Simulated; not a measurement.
# AlBH₂ (singlet): wave-function methods side by side at distance B1–Al2 = 2.754 Å, 6-31G, part 2 of 2

Gaussian basis; 6-31G, core rule «outside noble gas», up to 6 orbitals frozen.

**13. CASSCF and MRCISD+Q, 8 electrons in 10 orbitals**

Input file in.yaml:

```yaml
crystal:
  periodic: [false, false, false]
  atoms:
    - {symbol: B, position_ang: [0.000000, 0.000000, 1.832861]}
    - {symbol: Al, position_ang: [0.000000, 0.000000, -0.921139]}
    - {symbol: H, position_ang: [0.000000, 1.004980, 2.499497]}
    - {symbol: H, position_ang: [0.000000, -1.004980, 2.499497]}
basis:
  gaussian: {orbitals: 6-31G}
correlation: {method: fic_mrcisd_q, electrons: outside_noble_gas, active_space: {window: {electrons: 8, orbitals: 10}, shells: [{species: Al, l: s, shell: 3}, {species: Al, l: p, shell: 3}, {species: B, l: s, shell: 2}, {species: B, l: p, shell: 2}, {species: H, l: s, shell: 1}]}}
```

Run with:

```console
$ dft run in.yaml --threads 2 --pin off --events-out ev --progress --plain --max-ram 23808MiB --backend cuda --devices 0, --max-vram 18GiB
```

Log, cut to the lines that bear on the results:

```text
Functional definition: HF
  name "HF"
  cite "Fock, Z. Phys. 61, 126 (1930) doi:10.1007/BF01340294"
  parent pbe
[...]
556 factors; integrals over basis functions are off by at most 1.5e-7 eV
[...]
mean field -7282.53134061 eV, -267.6280904903 hartree, gradient 2.8e-6 eV, S^2 0.000000; 0 other end points of the search recorded, 0 dependent functions left out; unrestricted orbitals would lower it
reference -7282.53134061 eV, -267.6280904903 hartree; 10, 10 occupied and 16, 16 virtual orbitals, 556 factors
state -7284.81102542 eV, -267.7118673621 hartree
contracted CI cycle   1: correlation 0.00000000 eV, 0.0000000000 hartree, residual 5.65e0 eV
contracted CI cycle   2: correlation -0.69592034 eV, -0.0255746009 hartree, residual 1.46e0 eV
contracted CI cycle   3: correlation -0.73955370 eV, -0.0271780972 hartree, residual 3.23e-1 eV
contracted CI cycle   4: correlation -0.74177556 eV, -0.0272597491 hartree, residual 8.13e-2 eV
contracted CI cycle   5: correlation -0.74190593 eV, -0.0272645399 hartree, residual 1.87e-2 eV
contracted CI cycle   6: correlation -0.74191332 eV, -0.0272648116 hartree, residual 5.04e-3 eV
contracted CI cycle   7: correlation -0.74191388 eV, -0.0272648321 hartree, residual 1.47e-3 eV
contracted CI cycle   8: correlation -0.74191392 eV, -0.0272648338 hartree, residual 4.39e-4 eV
state -7284.81102542 eV, -267.7118673621 hartree; corrected -7285.56814048 eV, -267.7396908273 hartree
Total energy: -7285.56814048 eV, -267.7396908273 hartree
Checks for a lower state left out: starts, orbital_swaps
```

Wall time 6.5 s (1 × H100 (card shared with other runs) with 2 threads of AMD EPYC 7R13, shared host); peak host memory 0.86 GiB.

From the report: 11,148 determinants; active occupations 1.98, 1.98, 1.93, 1.90, 0.06, 0.05, 0.05, 0.02, 0.02, 0.02.

**14. CASSCF and NEVPT4(SD), 8 electrons in 10 orbitals**

Input file in.yaml:

```yaml
crystal:
  periodic: [false, false, false]
  atoms:
    - {symbol: B, position_ang: [0.000000, 0.000000, 1.832861]}
    - {symbol: Al, position_ang: [0.000000, 0.000000, -0.921139]}
    - {symbol: H, position_ang: [0.000000, 1.004980, 2.499497]}
    - {symbol: H, position_ang: [0.000000, -1.004980, 2.499497]}
basis:
  gaussian: {orbitals: 6-31G}
correlation: {method: fic_nevpt4_sd, electrons: outside_noble_gas, active_space: {window: {electrons: 8, orbitals: 10}, shells: [{species: Al, l: s, shell: 3}, {species: Al, l: p, shell: 3}, {species: B, l: s, shell: 2}, {species: B, l: p, shell: 2}, {species: H, l: s, shell: 1}]}}
```

The command is unchanged.

Log:

```text
Functional definition: HF
  name "HF"
  cite "Fock, Z. Phys. 61, 126 (1930) doi:10.1007/BF01340294"
  parent pbe
  exchange = exact_x
  correlation = 0
556 factors; integrals over basis functions are off by at most 1.5e-7 eV
mean field evaluation 1: about -7281.7349 eV, gradient 1.0e1 eV
mean field evaluation 2: about -7281.7322 eV, gradient 1.0e1 eV
mean field evaluation 4: about -7282.5203 eV, gradient 1.1e0 eV
mean field evaluation 8: about -7282.5313 eV, gradient 5.2e-4 eV
mean field -7282.53134061 eV, -267.6280904903 hartree, gradient 2.8e-6 eV, S^2 0.000000; 0 other end points of the search recorded, 0 dependent functions left out; unrestricted orbitals would lower it
reference -7282.53134061 eV, -267.6280904903 hartree; 10, 10 occupied and 16, 16 virtual orbitals, 556 factors
state -7284.81102542 eV, -267.7118673621 hartree
state -7284.81102542 eV, -267.7118673621 hartree; corrected -7285.53488503 eV, -267.7384687121 hartree
Total energy: -7285.53488503 eV, -267.7384687121 hartree
Checks for a lower state left out: starts, orbital_swaps
```

It took 6 s on 1 × H100 (card shared with other runs) with 2 threads of AMD EPYC 7R13, shared host; peak host memory 0.86 GiB.

From the report: 11,148 determinants; active occupations 1.98, 1.98, 1.93, 1.90, 0.06, 0.05, 0.05, 0.02, 0.02, 0.02.

**15. CASSCF and NEVPT2, 8 electrons in 10 orbitals**

Input file in.yaml:

```yaml
crystal:
  periodic: [false, false, false]
  atoms:
    - {symbol: B, position_ang: [0.000000, 0.000000, 1.832861]}
    - {symbol: Al, position_ang: [0.000000, 0.000000, -0.921139]}
    - {symbol: H, position_ang: [0.000000, 1.004980, 2.499497]}
    - {symbol: H, position_ang: [0.000000, -1.004980, 2.499497]}
basis:
  gaussian: {orbitals: 6-31G}
correlation: {method: sc_nevpt2, electrons: outside_noble_gas, active_space: {window: {electrons: 8, orbitals: 10}, shells: [{species: Al, l: s, shell: 3}, {species: Al, l: p, shell: 3}, {species: B, l: s, shell: 2}, {species: B, l: p, shell: 2}, {species: H, l: s, shell: 1}]}}
```

The command is unchanged.

Log:

```text
Functional definition: HF
  name "HF"
  cite "Fock, Z. Phys. 61, 126 (1930) doi:10.1007/BF01340294"
  parent pbe
  exchange = exact_x
  correlation = 0
556 factors; integrals over basis functions are off by at most 1.5e-7 eV
mean field evaluation 1: about -7281.7349 eV, gradient 1.0e1 eV
mean field evaluation 2: about -7281.7322 eV, gradient 1.0e1 eV
mean field evaluation 4: about -7282.5203 eV, gradient 1.1e0 eV
mean field evaluation 8: about -7282.5313 eV, gradient 5.2e-4 eV
mean field -7282.53134061 eV, -267.6280904903 hartree, gradient 2.8e-6 eV, S^2 0.000000; 0 other end points of the search recorded, 0 dependent functions left out; unrestricted orbitals would lower it
reference -7282.53134061 eV, -267.6280904903 hartree; 10, 10 occupied and 16, 16 virtual orbitals, 556 factors
state -7284.81102542 eV, -267.7118673621 hartree
state -7284.81102542 eV, -267.7118673621 hartree; corrected -7285.34707971 eV, -267.7315669935 hartree
Total energy: -7285.34707971 eV, -267.7315669935 hartree
Checks for a lower state left out: starts, orbital_swaps
```

Wall time 4.5 s (1 × H100 (card shared with other runs) with 2 threads of AMD EPYC 7R13, shared host); peak host memory 0.78 GiB.

From the report: 11,148 determinants; active occupations 1.98, 1.98, 1.93, 1.90, 0.06, 0.05, 0.05, 0.02, 0.02, 0.02.

**16. Full CI**

Input file in.yaml:

```yaml
crystal:
  periodic: [false, false, false]
  atoms:
    - {symbol: B, position_ang: [0.000000, 0.000000, 1.832861]}
    - {symbol: Al, position_ang: [0.000000, 0.000000, -0.921139]}
    - {symbol: H, position_ang: [0.000000, 1.004980, 2.499497]}
    - {symbol: H, position_ang: [0.000000, -1.004980, 2.499497]}
basis:
  gaussian: {orbitals: 6-31G}
correlation: {method: fci, electrons: outside_noble_gas}
```

Launched as before.

Log:

```text
Functional definition: HF
  name "HF"
  cite "Fock, Z. Phys. 61, 126 (1930) doi:10.1007/BF01340294"
  parent pbe
  exchange = exact_x
  correlation = 0
556 factors; integrals over basis functions are off by at most 1.5e-7 eV
mean field evaluation 1: about -7281.7349 eV, gradient 1.0e1 eV
mean field evaluation 2: about -7281.7322 eV, gradient 1.0e1 eV
mean field evaluation 4: about -7282.5203 eV, gradient 1.1e0 eV
mean field evaluation 8: about -7282.5313 eV, gradient 5.2e-4 eV
mean field -7282.53134061 eV, -267.6280904903 hartree, gradient 2.8e-6 eV, S^2 0.000000; 0 other end points of the search recorded, 0 dependent functions left out; unrestricted orbitals would lower it
6 core orbitals not correlated: weight in the atoms' cores, before any rotation towards them, 1.000 or more for the frozen orbitals, at most 0.000 for the correlated occupied ones
reference -7282.53134061 eV, -267.6280904903 hartree; 4, 4 occupied and 16, 16 virtual orbitals, 556 factors
state -7285.57811764 eV, -267.7400574812 hartree
Total energy: -7285.57811764 eV, -267.7400574812 hartree
```

Wall time 1.6 s (1 × H100 (card shared with other runs) with 2 threads of AMD EPYC 7R13, shared host); peak host memory 0.78 GiB.

From the report: 5,884,777 determinants, symmetry A1.

**17. How many determinants matter**

Natural occupations of the FCI state about the gap (report; correlated orbitals 1 to 10): 1.972, 1.967, 1.924, 1.883, 0.071, 0.048, 0.044, 0.023, 0.020, 0.018. The count of effectively unpaired electrons, Σ n²(2 − n)², is 0.12; a single determinant of this spin has 0.

**18. Misses and costs**

The yardstick is full CI for this spin, exact in this basis with these frozen cores. Rows without a time come out of other runs: HF, MP2 and CCSD of CCSD(T), CCSDT of CCSDT(Q), CASSCF and MRCISD of the multireference runs.

Differences are taken before rounding.

```
            method  energy from the lowest RHF (meV)  from FCI (meV)         time
               RHF                               0.0         +3046.8             
               UHF                             -10.7         +3036.1       0.42 s
              RMP2                           -2129.6          +917.2             
              CISD                           -2770.5          +276.3       0.36 s
             RCCSD                           -2971.4           +75.4             
          RCCSD(T)                           -3025.5           +21.2       0.25 s
           BCCD(T)                           -3025.4           +21.3       0.31 s
            RCCSDT                           -3041.7            +5.1             
         RCCSDT(Q)                           -3045.4            +1.4       0.73 s
           RCCSDTQ                           -3046.6            +0.2        7.5 s
       CASSCF pair                            -509.1         +2537.7             
       NEVPT2 pair                           -2271.1          +775.6        0.3 s
       MRCISD pair                           -2863.1          +183.7             
     MRCISD+Q pair                           -3058.0           -11.3       0.61 s
    CASSCF valence                           -2279.7          +767.1             
    NEVPT2 valence                           -2815.7          +231.0  4.5 s (GPU)
NEVPT4(SD) valence                           -3003.5           +43.2    6 s (GPU)
    MRCISD valence                           -3021.6           +25.2             
  MRCISD+Q valence                           -3036.8           +10.0  6.5 s (GPU)
               FCI                           -3046.8               0  1.6 s (GPU)
```

Some runs used a GPU and others CPU threads alone; cost is compared among the CPU runs only.

Among the levels timed on like hardware, those that no quicker one beats, quickest first: RCCSD(T) (0.25 s, +21.2 meV); MRCISD+Q pair (0.61 s, -11.3 meV); RCCSDT(Q) (0.73 s, +1.4 meV); RCCSDTQ (7.5 s, +0.2 meV).

Not comparable, so not listed: CCSD(T) on UHF; CCSDT(Q) on UHF; CCSDTQ on UHF (they don't share determinant, frozen orbitals or solution with the rows shown, or repeat one).

**19. Outcome**

This closing draws on all 2 parts.

| quantity | value |
| --- | --- |
| FCI below the RHF energy | -3.0468 eV |
| RMP2 from FCI | +917.2 meV |
| RCCSD from FCI | +75.4 meV |
| RCCSD(T) from FCI | +21.2 meV |
| RCCSDT(Q) from FCI | +1.4 meV |
| NEVPT2 pair from FCI | +775.6 meV |
| MRCISD+Q pair from FCI | -11.3 meV |
| NEVPT2 valence from FCI | +231.0 meV |
| levels within 1 kcal/mol (43 meV) | RCCSD(T), BCCD(T), RCCSDT, RCCSDT(Q), RCCSDTQ, MRCISD+Q pair, NEVPT4(SD) valence, MRCISD valence, MRCISD+Q valence |
| T1 diagnostic | 0.014 |
| effectively unpaired electrons | 0.12 |

RCCSD(T) lands +21.2 meV from the yardstick (0.7 % of the correlation energy). MRCISD+Q pair falls below full CI: the +Q correction isn't variational, and the cores differ from full CI's. One determinant dominates. Of the multireference levels listed MRCISD+Q valence comes nearest in total energy (+10.0 meV), which doesn't show that its space is the better one. These misses are within one basis, not against nature.

For cost: RCCSDTQ gets within 0.2 meV in 7.5 s; the quickest level in the cost chart, RCCSD(T), takes 0.25 s and misses by 21.2 meV.
